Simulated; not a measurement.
System: CHO, charge 0, doublet. CHO (SMILES [CH]=O, doublet).
B3LYP-D3(BJ)/def2-TZVP minimum from the program:
```
C
O 1 1.1718
H 1 1.1249 2 124.43
```
Charge 0, spin multiplicity 2.

Quantity: enthalpy of formation at 298 K (by atomisation, with harmonic B3LYP-D3(BJ) thermal terms and the atoms' measured values of the G2/97 table; no spin-orbit terms), in kcal/mol. Radicals and triplets start from unrestricted determinants; spin-orbit coupling is neglected. CBS(X,Y): correlation extrapolated as X^-3, Hartree-Fock from the larger set (Q,5: extrapolated as (X+1)exp(-9√X)). A bracket is a step between two methods taken in the basis named. The functionals are non-relativistic, so their misses hold any scalar relativity. Double hybrids freeze cores in their MP2 part. '+ core + X2C': CCSD(T) terms for core correlation (cc-pwCVTZ) and scalar relativity (cc-pVTZ-DK). For partners of very few electrons the exact lower level stands in for a higher one.

Measured: 10.0 kcal/mol, 41.8 kJ/mol (G2/97 table in ASE (Curtiss et al.)); atomic spin-orbit terms, which the calculations lack, would raise the computed values.

Q: How far off this value is PBE/def2-TZVPD, in which direction, and which of these levels come nearer: r2SCAN/def2-TZVPD, PBE0/def2-TZVPD, wB97M-V/def2-TZVPD, B2PLYP/def2-TZVPD, CCSD(T)/CBS(cc-pVQZ,cc-pV5Z) + core + X2C?

A: PBE gives -5.9 kcal/mol, 15.9 kcal/mol below it. Errors of the others: r2SCAN/def2-TZVPD -3.2; PBE0/def2-TZVPD -1.4; wB97M-V/def2-TZVPD -0.8; B2PLYP/def2-TZVPD 0.3; CCSD(T)/CBS(cc-pVQZ,cc-pV5Z) + core + X2C 0.0; CCSD(T)/CBS(cc-pVQZ,cc-pV5Z) + [CCSDT(Q) - CCSD(T)]/cc-pVTZ + [CCSDTQ - CCSDT(Q)]/cc-pVDZ + core + X2C -0.3 kcal/mol. Nearer than PBE: r2SCAN/def2-TZVPD, PBE0/def2-TZVPD, wB97M-V/def2-TZVPD, B2PLYP/def2-TZVPD, CCSD(T)/CBS(cc-pVQZ,cc-pV5Z) + core + X2C, CCSD(T)/CBS(cc-pVQZ,cc-pV5Z) + [CCSDT(Q) - CCSD(T)]/cc-pVTZ + [CCSDTQ - CCSDT(Q)]/cc-pVDZ + core + X2C.
